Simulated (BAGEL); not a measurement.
# C2H2O (ethenone), step by step

Aim: a single-point energy (HF/aug-cc-pVDZ), then a single-point energy (CASPT2(2,2)/aug-cc-pVDZ) of C2H2O (ethenone). 

Program for the calculation: BAGEL 1.2.2.

**Experimental background.**

From NIST CCCBDB, for the gas: dipole moment 1.42 D.

The results are compared with them further down.

## (1) The molecule

C2H2O has 5 atoms, charge 0, and is taken as a singlet. As SMILES, `C=C=O`. The shape is that of a PBE0-D4/def2-TZVP optimisation.

Bond lengths: C1–C2 1.307 Å, C2–O3 1.156 Å, C1–H4 1.080 Å, C1–H5 1.080 Å. Angles: C1–C2–O3 180.0°, C2–C1–H4 119.5°, C2–C1–H5 119.5°, H4–C1–H5 121.1°.

## (2) The energy at HF/aug-cc-pVDZ (density fitting with cc-pvtz-jkfit) (run 1)

Contents of hf.json:

```json
{ "bagel": [

{
  "title": "molecule",
  "basis": "aug-cc-pvdz.json",
  "df_basis": "cc-pvtz-jkfit",
  "angstrom": false,
  "geometry": [
    { "atom": "C", "xyz": [ -0.68370291,  0.52723359, -0.51154886 ] },
    { "atom": "C", "xyz": [  1.01157039, -0.81220429,  0.68502572 ] },
    { "atom": "O", "xyz": [  2.51144602, -1.99744051,  1.74365030 ] },
    { "atom": "H", "xyz": [ -2.27541923, -0.41063749, -1.37779932 ] },
    { "atom": "H", "xyz": [ -0.46959694,  2.55377588, -0.61756250 ] }
  ]
},
{
  "title": "hf"
},
{
  "title": "print",
  "file": "orbitals.molden",
  "orbitals": true
}

]}
```

The basis set aug-cc-pVDZ is read from a file made from the Basis Set Exchange's data (not shown).

The run is started by

```sh
BAGEL_NUM_THREADS=1 BAGEL hf.json > hf.out
```

The log of the run:

```text
* using 1 threads per process

  ===============================================================
  ===============================================================

  *** Geometry ***

  { "atom" : "C", "xyz" : [     -0.683703,      0.527234,     -0.511549 ] },
  { "atom" : "C", "xyz" : [      1.011570,     -0.812204,      0.685026 ] },
  { "atom" : "O", "xyz" : [      2.511446,     -1.997441,      1.743650 ] },
  { "atom" : "H", "xyz" : [     -2.275419,     -0.410637,     -1.377799 ] },
  { "atom" : "H", "xyz" : [     -0.469597,      2.553776,     -0.617563 ] },

  Number of auxiliary basis functions:      297

  Since a DF basis is specified, we compute 2- and 3-index integrals:
    o Being stored without compression. Storage requirement is 0.018 GB

  Number of basis functions:       87
  Number of electrons      :       22

    * METHOD: MOLECULE                             0.08

  *** RHF ***

  === Nuclear Repulsion ===
    58.7894940321

      * DIIS with orbital gradients will be used.

  === RHF iteration (aug-cc-pvdz.json) ===
      0       -151.59019467          0.01653724           0.02
      1       -151.70550912          0.01036519           0.02
      2       -151.74550731          0.00262699           0.01
      3       -151.74792603          0.00111077           0.02
      4       -151.74855415          0.00032484           0.01
      5       -151.74861667          0.00014004           0.02
      6       -151.74863911          0.00007623           0.01
      7       -151.74864450          0.00001238           0.01
      8       -151.74864466          0.00000426           0.01
      9       -151.74864467          0.00000174           0.01
     10       -151.74864467          0.00000054           0.01
     11       -151.74864467          0.00000021           0.01
     12       -151.74864467          0.00000006           0.01
     13       -151.74864467          0.00000002           0.01
     14       -151.74864467          0.00000001           0.02
    * SCF iteration converged.

    * Permanent dipole moment:
           (    0.477171,    -0.377072,     0.336769) a.u.

    * METHOD: HF                                   0.30

    * METHOD: PRINT                                0.01

  ===============================================================
```

Wall time 0.72 s (1 thread of Intel Xeon 6975P-C (Granite Rapids), shared host); peak memory 0.079 GiB.

## (3) The energy at CASPT2(2,2)/aug-cc-pVDZ (density fitting with cc-pvtz-jkfit, 2 states averaged) (run 2)

Contents of calc.json:

```json
{ "bagel" : [

{
  "title" : "molecule",
  "basis" : "aug-cc-pvdz.json",
  "df_basis" : "cc-pvtz-jkfit",
  "angstrom" : false,
  "geometry" : [
    { "atom" : "C", "xyz" : [ -0.68370291,  0.52723359, -0.51154886 ] },
    { "atom" : "C", "xyz" : [  1.01157039, -0.81220429,  0.68502572 ] },
    { "atom" : "O", "xyz" : [  2.51144602, -1.99744051,  1.74365030 ] },
    { "atom" : "H", "xyz" : [ -2.27541923, -0.41063749, -1.37779932 ] },
    { "atom" : "H", "xyz" : [ -0.46959694,  2.55377588, -0.61756250 ] }
  ]
},
{ "title" : "hf" },
{ "title" : "casscf", "nstate" : 2, "nact" : 2, "nclosed" : 10, "active" : [8, 24], "maxiter" : 200, "natocc" : true },
{ "title" : "print", "file" : "orbitals.molden", "orbitals" : true },
{ "title" : "smith", "method" : "caspt2", "ms" : true, "xms" : true, "sssr" : true, "shift" : 0.1, "ncore" : 3 }

]}
```

The basis set aug-cc-pVDZ is read from a file made from the Basis Set Exchange's data (not shown).

The run is started by

```sh
BAGEL_NUM_THREADS=1 BAGEL calc.json > calc.out
```

The log of the run:

```text
* using 1 threads per process

  ===============================================================
  ===============================================================

  *** Geometry ***

  { "atom" : "C", "xyz" : [     -0.683703,      0.527234,     -0.511549 ] },
  { "atom" : "C", "xyz" : [      1.011570,     -0.812204,      0.685026 ] },
  { "atom" : "O", "xyz" : [      2.511446,     -1.997441,      1.743650 ] },
  { "atom" : "H", "xyz" : [     -2.275419,     -0.410637,     -1.377799 ] },
  { "atom" : "H", "xyz" : [     -0.469597,      2.553776,     -0.617563 ] },

  Number of auxiliary basis functions:      297

  Since a DF basis is specified, we compute 2- and 3-index integrals:
    o Being stored without compression. Storage requirement is 0.018 GB

  Number of basis functions:       87
  Number of electrons      :       22

    * METHOD: MOLECULE                             0.06

  *** RHF ***

  === Nuclear Repulsion ===
    58.7894940321

      * DIIS with orbital gradients will be used.

  === RHF iteration (aug-cc-pvdz.json) ===
      0       -151.59019467          0.01653724           0.02
      1       -151.70550912          0.01036519           0.01
      2       -151.74550731          0.00262699           0.02
      3       -151.74792603          0.00111077           0.01
      4       -151.74855415          0.00032484           0.01
      5       -151.74861667          0.00014004           0.01
      6       -151.74863911          0.00007623           0.01
      7       -151.74864450          0.00001238           0.01
      8       -151.74864466          0.00000426           0.01
      9       -151.74864467          0.00000174           0.01
     10       -151.74864467          0.00000054           0.02
     11       -151.74864467          0.00000021           0.02
     12       -151.74864467          0.00000006           0.02
     13       -151.74864467          0.00000002           0.02
     14       -151.74864467          0.00000001           0.01
    * SCF iteration converged.

    * Permanent dipole moment:
           (    0.477171,    -0.377072,     0.336769) a.u.

    * METHOD: HF                                   0.27

  ---------------------------
      CASSCF calculation
  ---------------------------

    ==== Active orbitals : =====
         Orbital 8
         Orbital 24
    ============================

    * nstate   :      2
    * nclosed  :     10
    * nact     :      2
    * nvirt    :     75
  === CASSCF iteration (aug-cc-pvdz.json) ===

    * Using the second-order algorithm

      0  0      -151.74875029     8.76e-03      0.01
      0  1      -151.05035528     0.00e+00      0.01

      1  0      -151.74462509     1.69e-03      0.13
      1  1      -151.07199085     0.00e+00      0.13

      2  0      -151.74360593     2.78e-03      0.11
      2  1      -151.11495784     0.00e+00      0.11

      3  0      -151.73210584     7.15e-03      0.11
      3  1      -151.29350929     0.00e+00      0.11

      4  0      -151.74010769     8.34e-04      0.10
      4  1      -151.32164021     0.00e+00      0.10

      5  0      -151.74225305     7.06e-04      0.10
      5  1      -151.32400355     0.00e+00      0.10

      6  0      -151.73430988     1.93e-03      0.10
      6  1      -151.34571020     0.00e+00      0.10

      7  0      -151.73154281     2.33e-04      0.11
      7  1      -151.35127015     0.00e+00      0.11

      8  0      -151.73245574     1.06e-05      0.10
      8  1      -151.35043267     0.00e+00      0.10

      9  0      -151.73249737     2.40e-08      0.11
      9  1      -151.35039118     0.00e+00      0.11

     10  0      -151.73249746     3.13e-10      0.08
     10  1      -151.35039109     0.00e+00      0.08

    * Second-order optimization converged. *

     guess   0:   closed 1.                   open ..
     guess   1:   closed ..                   open 11

  === FCI iteration ===

      0  0      -151.73248433     1.88e-03      0.00
      0  1      -151.35039109     3.50e-08      0.00

      1  0 *    -151.73249746     7.59e-19      0.00
      1  1 *    -151.35039109     6.42e-16      0.00

     * ci vector, state   0, <S^2> = 0.0000
       2.     0.9999938714

     * ci vector, state   1, <S^2> = 0.0000
       ab    -0.7071067809
       ba    -0.7071067809

    * METHOD: CASSCF                               1.11

    * METHOD: PRINT                                0.01

  === SMITH program ===

    * freezing 3 orbitals
    * SS-SR internal contraction is used

    * Approximate memory requirement for SMITH calulation per MPI process:
      o Storage requirement for T-amplitude, lambda, and residual is 0.01 GB
      o Storage requirement for MO integrals is 0.00 GB

  ++ State-averaged Fock matrix over basis states ++

                         0                   1
     0       -1.0942888275       -0.0000079733
     1       -0.0000079733       -0.5341625040

  ++ Extended multi-state CASPT2 (XMS-CASPT2) rotation matrix ++

                         0                   1
     0       -0.9999999999        0.0000142348
     1       -0.0000142348       -0.9999999999

  ++ Reference energies in XMS basis ++

                         0                   1
     0     -151.7324974613        0.0000054392
     1        0.0000054392     -151.3503910925

    * Calculating and saving rdm4f

    * Zeroth order energy : state  0       -1.0942888276
    * Zeroth order energy : state  1       -0.5341625039

    * CASPT2 iteration is performed using redundant basis

      ---- iteration ----

        0    -0.46132103     0.00107599      0.04
        1    -0.46138547     0.00002233      0.04
        2    -0.46138552     0.00000071      0.04

        0    -0.44602188     0.00098468      0.04
        1    -0.44619284     0.00008219      0.03
        2    -0.44619480     0.00000854      0.04
        3    -0.44619484     0.00000116      0.04
        4    -0.44619484     0.00000009      0.04

      -------------------

    * CASPT2 energy : state  0     -152.2100950616
        w/o shift correction       -152.1938829813
        reference weight              0.8604957400

    * CASPT2 energy : state  1     -151.8150735032
        w/o shift correction       -151.7965859363
        reference weight              0.8439704070

    * MS-CASPT2 Heff
           -152.2100950616        0.0000033585
              0.0000033585     -151.8150735032

    * MS-CASPT2 rotation matrix
             -1.0000000000       -0.0000085020
              0.0000085020       -1.0000000000

    * XMS-CASPT2 rotation matrix
              1.0000000000       -0.0000057327
              0.0000057327        1.0000000000

    * MS-CASPT2 energy : state  0     -152.2100950616
    * MS-CASPT2 energy : state  1     -151.8150735032

    * METHOD: SMITH                                0.44

  ===============================================================
```

It took 2.2 s on 1 thread of Intel Xeon 6975P-C (Granite Rapids), shared host; peak memory 0.14 GiB.

## (4) Outcome

| quantity | value |
| --- | --- |
| run 1, HF/aug-cc-pVDZ: total energy | -151.74864 Eh |
| run 1, HF/aug-cc-pVDZ: dipole moment | 1.77 D |
| run 1, HF/aug-cc-pVDZ: HOMO energy | -9.98 eV |
| run 1, HF/aug-cc-pVDZ: LUMO energy | 0.93 eV |
| run 1, HF/aug-cc-pVDZ: HOMO–LUMO gap | 10.91 eV |
| run 2, CASPT2(2,2)/aug-cc-pVDZ: energy of the lowest of 2 roots | -152.21010 Eh |
| run 2, CASPT2(2,2)/aug-cc-pVDZ: lowest excitation energy within this active space | 10.75 eV |

In words: At HF/aug-cc-pVDZ: The measured dipole moment is 1.42 D (NIST CCCBDB); the computed value is 0.35 D (24 %) too high.
